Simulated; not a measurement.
**How well does each level of theory give the high-frequency dielectric constant of zinc-blende CuCl?**

Reference value: 3.61 (measured, room temperature, copied from a table, unchecked, long-wavelength limit of the electronic terms of a dispersion formula fitted to measured refractive indices over 0.43-2.5 um; lattice terms left out; as tabulated in Feldman and Horowitz (1969), doi:10.1364/josa.59.001406).

| level (code) | value | cell (Å³/atom) |
|---|---|---|
| LDA | 5.62 ± 0.01 | 17.65 |
| PBE | [?] | 19.95 |
| PBEsol | 5.59 ± 0.02 | 18.50 |

Problem. Some entries are withheld; supply them.

Solution. 
- PBE, value: 5.27 ± 0.01

Differences against the reference: LDA +56 %, PBE +46 %, PBEsol +55 %.

All these levels miss by at least 46 %, so none is called best. No ranked level lands within 20 %. Even the nearest is off by 46 %. A very large miss is first of all the level's own, though another phase or state, or a fault of the measured value, is possible (LDA, PBE, PBEsol).

The reference isn't brought to a static lattice, while the calculations are for one, so the differences are not the levels' errors alone.  A ± on a computed value is a rough bar: the spread of its extrapolation, a floor set from checks against published values, or a statistical error. Each level is taken at its own relaxed cell. The program's density-functional and Hartree–Fock values are scalar-relativistic unless marked +SOC, with PAW data made under PBE.

Differences are worked out from the printed values.
